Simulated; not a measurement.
**AlCl− (quartet): inputs that go wrong**

2 inputs are run for AlCl− (quartet) as typed; the log has to tell whether the result can be used and what must change.

Computed with an electronic-structure code, Gaussian basis. Level: the settings change from run to run.

24 further runs of the same task are left out: 11 for a known fault of the program, 6 that didn't finish, 7 set aside as unsound or not needed.

### 1 The geometry

The geometry is a PBE0/def2-TZVPD stationary point (not a proven minimum) of the parent state, kept for this charge and spin.

2 atoms, charge -1, spin multiplicity 4.

Atoms are counted from 1 here; the program's logs count them from 0.

Bond lengths: Al1–Cl2 2.304 Å.

Coordinates:

```xyz
2
charge -1, multiplicity 4
Al    0.00000    0.00000    0.00000
Cl    0.00000    0.00000    2.30390
```

### 2 Attempt 1

in.yaml

```yaml
crystal:
  periodic: [false, false, false]
  atoms:
    - {symbol: Al, position_ang: [0.000000, 0.000000, 0.000000]}
    - {symbol: Cl, position_ang: [0.000000, 0.000000, 2.303900]}
basis:
  gaussian: {orbitals: aug-cc-pVDZ}
total_charge: -1
magnetization: {spin_polarized: false, initial_magnetization: 4}
correlation: {active_space: {ras: {orbitals: [3, 4, 37], electrons: 10, max_holes: 2, max_particles: 2}, fixed_orbitals: true}}
output: {forces: true}
```

Command:

```bash
$ dft run in.yaml --threads 1 --pin off --events-out ev --progress --plain --max-ram 2393MiB
```

Log:

```text
Error: a molecule whose nuclei and cores have a total charge of 30 cannot have a net charge of -1 together with 4 unpaired electrons
```

Wall time 0.03 s (1 thread of Arm Neoverse V1, shared host).

What is wrong: The run was refused. The number of unpaired electrons doesn't fit the electron count. Fix: make charge and initial_magnetization agree.

### 3 Attempt 2

in.yaml

```yaml
crystal:
  periodic: [false, false, false]
  atoms:
    - {symbol: Al, position_ang: [0.050000, 0.300000, 2.353900]}
    - {symbol: Cl, position_ang: [0.000000, 0.000000, 2.303900]}
basis:
  gaussian: {orbitals: STO-3G, point_charges: [{charge: 1.00, position_ang: [3.668, 0.520, -0.795]}]}
total_charge: -1
magnetization: {spin_polarized: false, initial_magnetization: 3}
hamiltonian: {pseudopotentials: {relativity: none}}
correlation: {method: fic_nevpt4_sd, electrons: outside_noble_gas, active_space: {window: {electrons: 5, orbitals: 4}, states: [{multiplicity: 4, weights: [0.5, 1]}]}}
scf: {lower_state_search: off}
```

Launched as before.

Log, shortened:

```text
Functional definition: HF
  name "HF"
  cite "Fock, Z. Phys. 61, 126 (1930) doi:10.1007/BF01340294"
  parent pbe
[...]
319 factors; integrals over basis functions are off by at most 3.8e-8 eV
[...]
a density is far from that of the atoms, so the factors are made again for it
326 factors; integrals over basis functions are off by at most 3.8e-8 eV
[...]
mean field -16587.28231629 eV, -609.5713818598 hartree, gradient 3.0e-6 eV, S^2 3.750000; 1 other end points of the search recorded, 0 dependent functions left out
reference -16587.28231629 eV, -609.5713818598 hartree; 17, 14 occupied and 1, 4 virtual orbitals, 326 factors
state -16587.27992675 eV, -609.5712940458 hartree
state -16581.50170782 eV, -609.3589484170 hartree
state -16587.27992675 eV, -609.5712940458 hartree; corrected -16587.34188478 eV, -609.5735709614 hartree
state -16581.50170782 eV, -609.3589484170 hartree; corrected -16581.53387532 eV, -609.3601305508 hartree
Total energy: -16583.46987848 eV, -609.4312773544 hartree
Checks for a lower state left out: stability, starts, cluster_reference, orbital_swaps, neighbouring_geometries, increment
```

It took 0.27 s on 1 thread of Arm Neoverse V1, shared host.

Diagnosis: The run converged, which proves nothing about the input. One atom lies on top of another. The shortest distance is 0.31 Å, against 2.30 Å in the geometry of step 1. Its energy belongs to another geometry. Fix: restore its position.

### 4 Summary

```csv
attempt,level,ended,cause,time
1,CISD/aug-cc-pVDZ,refused,the number of unpaired electrons doesn't fit the electron count,0.03 s
2,"NEVPT4(SD)(5,4)/STO-3G",converged,one atom lies on top of another,0.27 s
```

1 refused, 1 converged. The input that converges on a wrong geometry or spin is the dangerous one: no error points at it, so geometry and ⟨S²⟩ have to be checked.
